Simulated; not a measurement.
# BSiCl (singlet): PBE, r2SCAN, PBE0, B3LYP, wB97M-V, B2PLYP, RPA-PBE over vertical spin and charge gaps, cc-pVTZ

Aim: run BSiCl (singlet) with these functionals over vertical spin and charge gaps, and hold them against the top wave-function level at the same points.

Program: an electronic-structure code, Gaussian basis. Level of theory: cc-pVTZ, all electrons in the functionals, frozen cores in the correlation of double hybrids and RPA. These are calculated values, not measurements.

The runs, in order: PBE, r2SCAN, PBE0, B3LYP, wB97M-V, B2PLYP, RPA-PBE, at charge 0, singlet; charge 1, doublet.

4 further runs of the same task are left out: 1 for a known fault of the program, 3 set aside as unsound or not needed.

### Step 1. The system

The geometry is a PBE0/def2-TZVP stationary point (not a proven minimum).

3 atoms, charge 0, spin multiplicity 1.

Atoms are counted from 1 here; the program's logs count them from 0.

Bond lengths: B1–Si2 1.913 Å, Si2–Cl3 2.063 Å. Angles: B1–Si2–Cl3 108.8°.

No dispersion term is added; wB97M-V holds VV10 nonlocal correlation. B3LYP takes the VWN-RPA correlation.

The geometry shown and the zero of energy belong to the point charge 0, singlet. The yardstick, UCCSD(T), and other wave-function levels (R restricted, U unrestricted, valence and pair active spaces) come from earlier runs.

### Step 2. PBE, charge 0, singlet

The input, in.yaml:

```yaml
crystal:
  periodic: [false, false, false]
  atoms:
    - {symbol: B, position_ang: [0.000000, -0.926286, 1.954475]}
    - {symbol: Si, position_ang: [0.000000, 0.557870, 0.746812]}
    - {symbol: Cl, position_ang: [0.000000, -0.159478, -1.187612]}
basis:
  gaussian: {orbitals: cc-pVTZ}
magnetization: {spin_polarized: true, initial_magnetization: 0}
hamiltonian: {xc: {name: PBE}}
output: {orbitals: {seedname: orbitals}}
```

On the command line:

```sh
dft run in.yaml --threads 1 --pin off --events-out ev --progress --plain --max-ram 4096MiB --backend cpu
```

Log:

```text
Functional definition: PBE
  name "PBE"
  cite "Perdew, Burke & Ernzerhof, Phys. Rev. Lett. 77, 3865 (1996) doi:10.1103/PhysRevLett.77.3865"
  parent pbe
  parameter kappa = 0.804
  parameter beta = 0.06672455060314922
  exchange = pbe_x(kappa = kappa, mu = beta*pi^2/3)
  correlation = pbe_c(beta = beta)
760 factors; their error is unknown
mean field evaluation 1: about -21060.7431 eV, gradient 1.6e1 eV
mean field evaluation 2: about -21045.5120 eV, gradient 3.7e1 eV
mean field evaluation 4: about -21062.6311 eV, gradient 2.7e0 eV
mean field evaluation 8: about -21062.6311 eV, gradient 2.7e0 eV
mean field evaluation 16: about -21062.7545 eV, gradient 7.6e-1 eV
mean field evaluation 32: about -21063.1745 eV, gradient 1.2e-2 eV
mean field evaluation 64: about -21063.1747 eV, gradient 4.1e-3 eV
mean field evaluation 96: about -21063.1747 eV, gradient 2.6e-3 eV
mean field evaluation 128: about -21063.1763 eV, gradient 1.1e-2 eV
mean field evaluation 160: about -21061.9238 eV, gradient 1.3e-3 eV
mean field evaluation 192: about -21062.7036 eV, gradient 6.6e0 eV
mean field evaluation 224: about -21061.9863 eV, gradient 5.0e-1 eV
mean field evaluation 256: about -21063.1726 eV, gradient 1.0e-1 eV
mean field evaluation 288: about -21063.1742 eV, gradient 8.1e-3 eV
mean field -21063.17471223 eV, -774.0573935420 hartree, gradient 6.2e-6 eV, S^2 1.016744; 18 other end points of the search recorded, 0 dependent functions left out
reference -21063.17474306 eV, -774.0573946748 hartree; 18, 18 occupied and 80, 80 virtual orbitals, 760 factors
Total energy: -21063.17474306 eV, -774.0573946748 hartree
```

Wall time 44 s (1 thread of AMD EPYC 7R13, shared host).

From the report: ⟨S²⟩ of the determinant 1.017 (pure singlet: 0.00). The determinant is far from a pure spin state, so its energy mixes those of several spin states (harmless only where they are near-degenerate, as at dissociation).

### Step 3. PBE, charge 1, doublet

in.yaml, as its differences from that of step 2:

```diff
@@ -8,3 +8,4 @@
   gaussian: {orbitals: cc-pVTZ}
-magnetization: {spin_polarized: true, initial_magnetization: 0}
+total_charge: 1
+magnetization: {spin_polarized: true, initial_magnetization: 1}
 hamiltonian: {xc: {name: PBE}}
```

On the command line:

```sh
dft run in.yaml --threads 2 --pin off --events-out ev --progress --plain --max-ram 24576MiB --backend cuda --devices 0, --max-vram 18GiB
```

Log:

```text
Functional definition: PBE
  name "PBE"
  cite "Perdew, Burke & Ernzerhof, Phys. Rev. Lett. 77, 3865 (1996) doi:10.1103/PhysRevLett.77.3865"
  parent pbe
  parameter kappa = 0.804
  parameter beta = 0.06672455060314922
  exchange = pbe_x(kappa = kappa, mu = beta*pi^2/3)
  correlation = pbe_c(beta = beta)
760 factors; their error is unknown
mean field evaluation 1: about -21049.5402 eV, gradient 2.8e1 eV
mean field evaluation 2: about -20890.6266 eV, gradient 1.2e2 eV
mean field evaluation 4: about -21051.9961 eV, gradient 1.8e1 eV
mean field evaluation 8: about -21054.7492 eV, gradient 2.2e-1 eV
mean field evaluation 16: about -21054.7734 eV, gradient 1.7e-1 eV
mean field evaluation 32: about -21053.3510 eV, gradient 3.0e0 eV
mean field evaluation 64: about -21053.5486 eV, gradient 8.9e-1 eV
mean field -21054.74205056 eV, -773.7474989414 hartree, gradient 1.2e-5 eV, S^2 0.996361; 12 other end points of the search recorded, 0 dependent functions left out
reference -21054.74208473 eV, -773.7475001969 hartree; 18, 17 occupied and 80, 81 virtual orbitals, 760 factors
Total energy: -21054.74208473 eV, -773.7475001969 hartree
```

Wall time 17 s (1 × H100 (card shared with other runs) with 2 threads of AMD EPYC 7R13, shared host); peak host memory 0.74 GiB.

From the report: ⟨S²⟩ of the determinant 0.996 (pure doublet: 0.75).

From charge 0, singlet: +813.6 kJ/mol.

### Step 4. r2SCAN, charge 0, singlet

in.yaml, as its differences from that of step 3:

```diff
@@ -8,5 +8,3 @@
   gaussian: {orbitals: cc-pVTZ}
-total_charge: 1
-magnetization: {spin_polarized: true, initial_magnetization: 1}
-hamiltonian: {xc: {name: PBE}}
-output: {orbitals: {seedname: orbitals}}
+magnetization: {spin_polarized: true, initial_magnetization: 0}
+hamiltonian: {xc: {name: r2SCAN}}
```

On the command line:

```sh
dft run in.yaml --threads 1 --pin off --events-out ev --progress --plain --max-ram 4096MiB --backend cpu
```

Log (excerpt; [...] marks lines left out):

```text
Functional definition: r2SCAN
  name "r2SCAN"
  cite "Furness, Kaplan, Ning, Perdew & Sun, J. Phys. Chem. Lett. 11, 8208 (2020) doi:10.1021/acs.jpclett.0c02405"
  cite "Furness, Kaplan, Ning, Perdew & Sun, J. Phys. Chem. Lett. 11, 9248 (2020) doi:10.1021/acs.jpclett.0c03077"
  parent r2scan
[...]
760 factors; their error is unknown
[...]
mean field -21071.37682614 eV, -774.3588156685 hartree, gradient 3.1e-6 eV, S^2 1.060051; 14 other end points of the search recorded, 0 dependent functions left out
reference -21071.37683684 eV, -774.3588160618 hartree; 18, 18 occupied and 80, 80 virtual orbitals, 760 factors
Total energy: -21071.37683684 eV, -774.3588160618 hartree
```

It took 54 s on 1 thread of AMD EPYC 7R13, shared host; peak memory 0.25 GiB.

From the report: ⟨S²⟩ of the determinant 1.060 (pure singlet: 0.00). The determinant is far from a pure spin state, so its energy mixes those of several spin states (harmless only where they are near-degenerate, as at dissociation).

### Step 5. r2SCAN, charge 1, doublet

in.yaml, as its differences from that of step 4:

```diff
@@ -8,3 +8,4 @@
   gaussian: {orbitals: cc-pVTZ}
-magnetization: {spin_polarized: true, initial_magnetization: 0}
+total_charge: 1
+magnetization: {spin_polarized: true, initial_magnetization: 1}
 hamiltonian: {xc: {name: r2SCAN}}
```

On the command line:

```sh
dft run in.yaml --threads 2 --pin off --events-out ev --progress --plain --max-ram 24576MiB --backend cuda --devices 0, --max-vram 18GiB
```

Log (excerpt; [...] marks lines left out):

```text
Functional definition: r2SCAN
  name "r2SCAN"
  cite "Furness, Kaplan, Ning, Perdew & Sun, J. Phys. Chem. Lett. 11, 8208 (2020) doi:10.1021/acs.jpclett.0c02405"
  cite "Furness, Kaplan, Ning, Perdew & Sun, J. Phys. Chem. Lett. 11, 9248 (2020) doi:10.1021/acs.jpclett.0c03077"
  parent r2scan
[...]
760 factors; their error is unknown
[...]
mean field -21062.90379499 eV, -774.0474375170 hartree, gradient 1.9e-5 eV, S^2 1.316616; 8 other end points of the search recorded, 0 dependent functions left out
reference -21062.90380684 eV, -774.0474379523 hartree; 18, 17 occupied and 80, 81 virtual orbitals, 760 factors
Total energy: -21062.90380684 eV, -774.0474379523 hartree
```

Wall time 8.5 s (1 × H100 (card shared with other runs) with 2 threads of AMD EPYC 7R13, shared host); peak host memory 0.78 GiB.

From the report: ⟨S²⟩ of the determinant 1.317 (pure doublet: 0.75). The determinant is far from a pure spin state, so its energy mixes those of several spin states (harmless only where they are near-degenerate, as at dissociation).

From charge 0, singlet: +817.5 kJ/mol.

### Step 6. PBE0, charge 0, singlet

in.yaml, as its differences from that of step 5:

```diff
@@ -8,4 +8,4 @@
   gaussian: {orbitals: cc-pVTZ}
-total_charge: 1
-magnetization: {spin_polarized: true, initial_magnetization: 1}
-hamiltonian: {xc: {name: r2SCAN}}
+magnetization: {spin_polarized: true, initial_magnetization: 0}
+hamiltonian: {xc: {name: PBE0}}
+output: {orbitals: {seedname: orbitals}}
```

On the command line:

```sh
dft run in.yaml --threads 1 --pin off --events-out ev --progress --plain --max-ram 4096MiB --backend cpu
```

Log (excerpt; [...] marks lines left out):

```text
Functional definition: PBE0
  name "PBE0"
  cite "Adamo & Barone, J. Chem. Phys. 110, 6158 (1999) doi:10.1063/1.478522"
  cite "Perdew, Burke & Ernzerhof, Phys. Rev. Lett. 77, 3865 (1996) doi:10.1103/PhysRevLett.77.3865"
  parent pbe
[...]
795 factors; their error is unknown
[...]
mean field -21064.90081156 eV, -774.1208265223 hartree, gradient 7.4e-6 eV, S^2 1.036664; 11 other end points of the search recorded, 0 dependent functions left out
reference -21064.90083495 eV, -774.1208273820 hartree; 18, 18 occupied and 80, 80 virtual orbitals, 795 factors
Total energy: -21064.90083495 eV, -774.1208273820 hartree
```

Wall time 30 s (1 thread of AMD EPYC 7R13, shared host); peak memory 0.27 GiB.

From the report: ⟨S²⟩ of the determinant 1.037 (pure singlet: 0.00). The determinant is far from a pure spin state, so its energy mixes those of several spin states (harmless only where they are near-degenerate, as at dissociation).

### Step 7. PBE0, charge 1, doublet

in.yaml, as its differences from that of step 6:

```diff
@@ -8,3 +8,4 @@
   gaussian: {orbitals: cc-pVTZ}
-magnetization: {spin_polarized: true, initial_magnetization: 0}
+total_charge: 1
+magnetization: {spin_polarized: true, initial_magnetization: 1}
 hamiltonian: {xc: {name: PBE0}}
```

On the command line:

```sh
dft run in.yaml --threads 2 --pin off --events-out ev --progress --plain --max-ram 24576MiB --backend cuda --devices 0, --max-vram 18GiB
```

Log (excerpt; [...] marks lines left out):

```text
Functional definition: PBE0
  name "PBE0"
  cite "Adamo & Barone, J. Chem. Phys. 110, 6158 (1999) doi:10.1063/1.478522"
  cite "Perdew, Burke & Ernzerhof, Phys. Rev. Lett. 77, 3865 (1996) doi:10.1103/PhysRevLett.77.3865"
  parent pbe
[...]
795 factors; their error is unknown
[...]
mean field -21056.34455849 eV, -773.8063900216 hartree, gradient 8.8e-6 eV, S^2 1.262821; 6 other end points of the search recorded, 0 dependent functions left out
reference -21056.34458485 eV, -773.8063909903 hartree; 18, 17 occupied and 80, 81 virtual orbitals, 795 factors
Total energy: -21056.34458485 eV, -773.8063909903 hartree
```

Run time: 7.5 s. Hardware: 1 × H100 (card shared with other runs) with 2 threads of AMD EPYC 7R13, shared host; peak host memory 0.75 GiB.

From the report: ⟨S²⟩ of the determinant 1.263 (pure doublet: 0.75). The determinant is far from a pure spin state, so its energy mixes those of several spin states (harmless only where they are near-degenerate, as at dissociation).

From charge 0, singlet: +825.6 kJ/mol.

The fields below are evaluated on a grid from the run's orbitals.

Frontier orbitals at PBE0/cc-pVTZ (alpha spin), with the share of their density that lies nearest to each atom:

```csv
orbital,energy (eV),lies on
HOMO-1,-15.02,B1 60 %; Si2 24 %; Cl3 16 %
HOMO,-13.36,B1 63 %; Si2 27 %; Cl3 10 %
LUMO,-10.75,Si2 46 %; B1 42 %; Cl3 12 %
```

ELF in a plane through or near 3 of the atoms.

Ten even steps from '0' (0.00) to '9' (0.97):
```
0000000000000000000000000000
0000000000000000000000000000
0000000000000000000000000000
0000000011100000001221000000
0000012455521000035676520000
0000135677752000257888750000
0000468889874101366899983000
0001578646875213522379984000
0002687354386324615338873000
0002788255386325844105652000
0002689743674102785223431000
0001578888741764287421100000
0000356666632874275310000000
0000134433441341364100000000
0000000001278767974100000000
0000000000289999974100000000
0000000000179999963000000000
0000000000058999841000000000
0000000000002343200000000000
0000000000000000000000000000
```
The map spans 8.5 Å across and 6.7 Å up, centred on the molecule. Atoms in the plane (x, y in Å): B1 (1.6, 0.4), Si2 (0.1, -0.8), Cl3 (-1.7, 0.4).

log10 of the density (e/Å³) in the same plane.

Ten even steps from ' ' (-4.0) to '@' (1.6):
```
                                                        
                  ..                                    
        ....::::::::::::..........::::::::......        
      ....::::--------::::::::::::::::--::::::....      
    ..::----============----------========----::....    
  ....::--==++++++++++====------====++++++====--::..    
  ..::--==++****####**++++======++++******++++==--::..  
  ..::--++****########**++++++++++**********++==--::..  
..::--==++**##%%@@@@##****++++++**##%%%%****++==--::..  
..::--==++**####@@@@####**********##%%##**++++==--::..  
..::::--++****########******************++++====--::..  
  ..::--==++************##@@@@%%******++++====--::..    
  ..::::====++++++******##@@@@%%****++++====--::....    
    ..::--======++++++****##%%##**++++====--::::..      
      ..::::----======++********++++====--::....        
        ..::::::----==++++++++++++====--::::..          
          ......::::--============----::::..            
              ....::::----======----::::....            
                  ....::::::::::::::....                
                  ........::::::......                  
```
The map spans 8.5 Å across and 6.7 Å up, centred on the molecule. Atoms in the plane (x, y in Å): B1 (1.6, 0.4), Si2 (0.1, -0.8), Cl3 (-1.7, 0.4).

On the surface of density 0.002 e/bohr³ the electrostatic potential runs from 4.42 V near Cl3 to 7.66 V near B1.

The spin density lies nearest to B1 60 %; Si2 33 % (both signs); Cl3 7 % (beta excess).

### Step 8. B3LYP, charge 0, singlet

in.yaml, as its differences from that of step 7:

```diff
@@ -8,5 +8,3 @@
   gaussian: {orbitals: cc-pVTZ}
-total_charge: 1
-magnetization: {spin_polarized: true, initial_magnetization: 1}
-hamiltonian: {xc: {name: PBE0}}
-output: {orbitals: {seedname: orbitals}}
+magnetization: {spin_polarized: true, initial_magnetization: 0}
+hamiltonian: {xc: {name: B3LYP}}
```

On the command line:

```sh
dft run in.yaml --threads 1 --pin off --events-out ev --progress --plain --max-ram 4096MiB --backend cpu
```

Log (excerpt; [...] marks lines left out):

```text
Functional definition: B3LYP
  name "B3LYP"
  cite "Stephens, Devlin, Chabalowski & Frisch, J. Phys. Chem. 98, 11623 (1994) doi:10.1021/j100096a001"
  cite "Becke, Phys. Rev. A 38, 3098 (1988) doi:10.1103/PhysRevA.38.3098"
  cite "Lee, Yang & Parr, Phys. Rev. B 37, 785 (1988) doi:10.1103/PhysRevB.37.785"
  cite "Vosko, Wilk & Nusair, Can. J. Phys. 58, 1200 (1980) doi:10.1139/p80-159"
[...]
784 factors; their error is unknown
[...]
mean field -21074.29527484 eV, -774.4660666799 hartree, gradient 7.1e-6 eV, S^2 1.021061; 9 other end points of the search recorded, 0 dependent functions left out
reference -21074.29548015 eV, -774.4660742251 hartree; 18, 18 occupied and 80, 80 virtual orbitals, 784 factors
Total energy: -21074.29548015 eV, -774.4660742251 hartree
```

Wall time 30 s (1 thread of AMD EPYC 7R13, shared host); peak memory 0.26 GiB.

From the report: ⟨S²⟩ of the determinant 1.021 (pure singlet: 0.00). The determinant is far from a pure spin state, so its energy mixes those of several spin states (harmless only where they are near-degenerate, as at dissociation).

### Step 9. B3LYP, charge 1, doublet

in.yaml, as its differences from that of step 8:

```diff
@@ -8,3 +8,4 @@
   gaussian: {orbitals: cc-pVTZ}
-magnetization: {spin_polarized: true, initial_magnetization: 0}
+total_charge: 1
+magnetization: {spin_polarized: true, initial_magnetization: 1}
 hamiltonian: {xc: {name: B3LYP}}
```

On the command line:

```sh
dft run in.yaml --threads 2 --pin off --events-out ev --progress --plain --max-ram 24576MiB --backend cuda --devices 0, --max-vram 18GiB
```

Log (excerpt; [...] marks lines left out):

```text
Functional definition: B3LYP
  name "B3LYP"
  cite "Stephens, Devlin, Chabalowski & Frisch, J. Phys. Chem. 98, 11623 (1994) doi:10.1021/j100096a001"
  cite "Becke, Phys. Rev. A 38, 3098 (1988) doi:10.1103/PhysRevA.38.3098"
  cite "Lee, Yang & Parr, Phys. Rev. B 37, 785 (1988) doi:10.1103/PhysRevB.37.785"
  cite "Vosko, Wilk & Nusair, Can. J. Phys. 58, 1200 (1980) doi:10.1139/p80-159"
[...]
784 factors; their error is unknown
[...]
mean field -21065.71664635 eV, -774.1508078978 hartree, gradient 1.5e-6 eV, S^2 1.107094; 7 other end points of the search recorded, 0 dependent functions left out
reference -21065.71686189 eV, -774.1508158188 hartree; 18, 17 occupied and 80, 81 virtual orbitals, 784 factors
Total energy: -21065.71686189 eV, -774.1508158188 hartree
```

Run time: 14 s. Hardware: 1 × H100 (card shared with other runs) with 2 threads of AMD EPYC 7R13, shared host; peak host memory 0.77 GiB.

From the report: ⟨S²⟩ of the determinant 1.107 (pure doublet: 0.75).

From charge 0, singlet: +827.7 kJ/mol.

### Step 10. wB97M-V, charge 0, singlet

in.yaml, as its differences from that of step 9:

```diff
@@ -8,4 +8,4 @@
   gaussian: {orbitals: cc-pVTZ}
-total_charge: 1
-magnetization: {spin_polarized: true, initial_magnetization: 1}
-hamiltonian: {xc: {name: B3LYP}}
+magnetization: {spin_polarized: true, initial_magnetization: 0}
+hamiltonian: {xc: {name: wB97M-V}}
+output: {orbitals: {seedname: orbitals}}
```

On the command line:

```sh
dft run in.yaml --threads 1 --pin off --events-out ev --progress --plain --max-ram 4096MiB --backend cpu
```

Log (excerpt; [...] marks lines left out):

```text
Functional definition: wB97M-V
  name "wB97M-V"
  cite "Mardirossian & Head-Gordon, J. Chem. Phys. 144, 214110 (2016) doi:10.1063/1.4952647"
  cite "Becke, J. Chem. Phys. 107, 8554 (1997) doi:10.1063/1.475007"
  cite "Vydrov & Van Voorhis, J. Chem. Phys. 133, 244103 (2010) doi:10.1063/1.3521275"
  # Of w^i u^j: cxij and so on, Table III.
[...]
  gx(w, u) = 1 - cx + cx01*u + cx10*w
  gss(w, u) = css00 + css04*u^4 + css10*w + css20*w^2 + css43*w^4*u^3
  gos(w, u) = cos00 + cos10*w + (cos20 + cos21*u)*w^2 + (cos60 + cos61*u)*w^6
[...]
      + integral(e_c_pw_mod_opposite_spin*gos(b97_w_opposite, b97_u_opposite)) + vv10(b, c)
772 factors; their error is unknown
130 factors; integrals over basis functions are off by at most 6.5e-5 eV
[...]
mean field -21071.74293120 eV, -774.3722697813 hartree, gradient 8.1e-6 eV, S^2 1.012977; 11 other end points of the search recorded, 0 dependent functions left out
reference -21071.74296424 eV, -774.3722709953 hartree; 18, 18 occupied and 80, 80 virtual orbitals, 772 factors
Total energy: -21071.74296424 eV, -774.3722709953 hartree
```

Run time: 79 s. Hardware: 1 thread of AMD EPYC 7R13, shared host; peak memory 0.37 GiB.

From the report: ⟨S²⟩ of the determinant 1.013 (pure singlet: 0.00). The determinant is far from a pure spin state, so its energy mixes those of several spin states (harmless only where they are near-degenerate, as at dissociation).

### Step 11. wB97M-V, charge 1, doublet

in.yaml, as its differences from that of step 10:

```diff
@@ -8,3 +8,4 @@
   gaussian: {orbitals: cc-pVTZ}
-magnetization: {spin_polarized: true, initial_magnetization: 0}
+total_charge: 1
+magnetization: {spin_polarized: true, initial_magnetization: 1}
 hamiltonian: {xc: {name: wB97M-V}}
```

On the command line:

```sh
dft run in.yaml --threads 2 --pin off --events-out ev --progress --plain --max-ram 24576MiB --backend cuda --devices 0, --max-vram 18GiB
```

Log (excerpt; [...] marks lines left out):

```text
Functional definition: wB97M-V
  name "wB97M-V"
  cite "Mardirossian & Head-Gordon, J. Chem. Phys. 144, 214110 (2016) doi:10.1063/1.4952647"
  cite "Becke, J. Chem. Phys. 107, 8554 (1997) doi:10.1063/1.475007"
  cite "Vydrov & Van Voorhis, J. Chem. Phys. 133, 244103 (2010) doi:10.1063/1.3521275"
  # Of w^i u^j: cxij and so on, Table III.
[...]
  gx(w, u) = 1 - cx + cx01*u + cx10*w
  gss(w, u) = css00 + css04*u^4 + css10*w + css20*w^2 + css43*w^4*u^3
  gos(w, u) = cos00 + cos10*w + (cos20 + cos21*u)*w^2 + (cos60 + cos61*u)*w^6
[...]
      + integral(e_c_pw_mod_opposite_spin*gos(b97_w_opposite, b97_u_opposite)) + vv10(b, c)
772 factors; their error is unknown
130 factors; integrals over basis functions are off by at most 6.5e-5 eV
[...]
mean field -21063.31296952 eV, -774.0624744036 hartree, gradient 2.5e-6 eV, S^2 1.053445; 5 other end points of the search recorded, 0 dependent functions left out
reference -21063.31300550 eV, -774.0624757259 hartree; 18, 17 occupied and 80, 81 virtual orbitals, 772 factors
Total energy: -21063.31300550 eV, -774.0624757259 hartree
```

Run time: 13 s. Hardware: 1 × H100 (card shared with other runs) with 2 threads of AMD EPYC 7R13, shared host; peak host memory 0.83 GiB.

From the report: ⟨S²⟩ of the determinant 1.053 (pure doublet: 0.75).

From charge 0, singlet: +813.4 kJ/mol.

(Part 1 of 2 ends here.)
